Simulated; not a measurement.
Mg$_{2}$Sn:
```
Mg2Sn
1.0
    0.00000     3.33176     3.33176
    3.33176     0.00000     3.33176
    3.33176     3.33176     0.00000
Sn Mg
1 2
Direct
  0.00000   0.00000   0.00000
  0.25000   0.25000   0.25000
  0.75000   0.75000   0.75000
```

Relaxed with LDA. Special points in fractions of this cell's reciprocal vectors: Γ (0.000, 0.000, 0.000); X (0.500, 0.000, 0.500); U (0.625, 0.250, 0.625); K (0.375, 0.375, 0.750); L (0.500, 0.500, 0.500); W (0.500, 0.250, 0.750).

List the band energies nearest the Fermi level at these points for the unnamed program at the LDA level (PAW).

In eV from the Fermi level; about four levels below and three above (degenerate sets whole), none deeper than 8.9 eV; points with the same levels are listed once.

| k | below | above |
|---|---|---|
| Γ | – | 0.02 0.02 0.02 |
| X | -4.69 -2.13 -2.13 -0.09 | 0.15 7.40 7.40 |
| U | -7.50 -4.27 -3.62 -1.80 | 0.41 2.69 5.45 |
| L | -8.01 -4.92 -0.82 -0.82 | 0.77 2.30 2.30 |
| W | -7.44 -3.85 -3.85 -2.76 | 2.70 3.10 3.10 |

Space group Fm-3m (fluorite or antifluorite type). The LDA relaxation kept the symmetry of its start; of distortions, only those at the zone centre were tested. The volume moved by -16 % from the start of the relaxation. The measured gap is 0.36 eV (indirect, Γ–X; temperature not stated; as given in Byungki Ryu, Sungjin Park, Eun-Ae Choi et al., Journal of the Korean Physical Society (2019), arXiv:1905.06140), which this level misses. Scalar-relativistic: spin–orbit coupling is off unless named, which matters more the heavier the elements.

Potentials: the later of the program's two PAW sets.
